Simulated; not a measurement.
Ag (fcc (Cu type), Fm-3m) is relaxed with DFT-PBEsol with PAW potentials. What lattice parameters of the conventional cell result?

a = 4.053 Å.

Measured, for comparison: a (Å) 4.062 [static lattice; 0 K; as given in Daniel Mejia-Rodriguez, S. B. Trickey, Physical review. B. (2018), arXiv:1807.09216] against 4.053. The calculation is for a static lattice.

The cell was relaxed with PBEsol under the symmetry of its start. The run is not spin-polarised.

Potentials: the later of the program's two PAW sets.
